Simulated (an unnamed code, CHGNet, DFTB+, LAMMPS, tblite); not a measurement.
How well does each level of theory give the vacancy formation energy of diamond-structure Si?

Reference value: 3.6 eV (measured, no zero-point or thermal correction, monovacancy; as tabulated in Garrity and Choudhary (2023), arXiv:2112.11585).

| level (code) | value (eV) | difference (eV) |
|---|---|---|
| spline MEAM Si_1.meam.spline (LAMMPS) | 3.83 | +0.23 |
| spline MEAM Si_2.meam.spline (LAMMPS) | 3.09 | -0.51 |
| DFTB cp2k-nonscc (DFTB+) | 3.91 | +0.31 |
| GFN1-xTB (tblite) | 2.12 | -1.48 |
| CHGNet 0.3.0 (CHGNet) | 0.87 | -2.73 |
| r²SCAN (unnamed code) | 4.33 | +0.73 |
| HSE06 (unnamed code) | 4.72 | +1.12 |

Leaving aside spline MEAM Si_1.meam.spline, spline MEAM Si_2.meam.spline, r²SCAN, HSE06, which can be fitted to such values or carry a doubt: Closest of these to the reference: DFTB cp2k-nonscc (+0.31 eV). CHGNet 0.3.0 (-2.73 eV) lies farthest from it. Of these only DFTB cp2k-nonscc lands within 0.4 eV.

Sites in the supercell: spline MEAM Si_1.meam.spline 216, spline MEAM Si_2.meam.spline 216, DFTB cp2k-nonscc 64, GFN1-xTB 64, CHGNet 0.3.0 64, r²SCAN 216, HSE06 216. DFTB cp2k-nonscc: this tight-binding set is not self-consistent in the charges. GFN1-xTB: the method was fitted mainly to molecules. GFN1-xTB: the run uses a supercell at the zone centre in place of a k mesh. r²SCAN, HSE06: the relaxed vacancy keeps its full tetrahedral symmetry, so the Jahn–Teller distortion that would lower its energy is missing and these values are too high for their level on that account; the cell size is not converged either. HSE06: the k mesh is coarse. Each level is taken at its own relaxed cell. The unnamed code's density-functional and Hartree–Fock values are scalar-relativistic unless marked +SOC, with PAW data made under PBE.

Empirical potentials (spline MEAM Si_1.meam.spline, spline MEAM Si_2.meam.spline) are fitted to chosen data, which need not cover the solid at hand: agreement can be built in, and what lay outside the fit can be far off. Machine-learned potentials (CHGNet 0.3.0) are trained on DFT data, which may include these solids.

Differences are worked out from the printed values.

The unnamed code is a first-principles code.
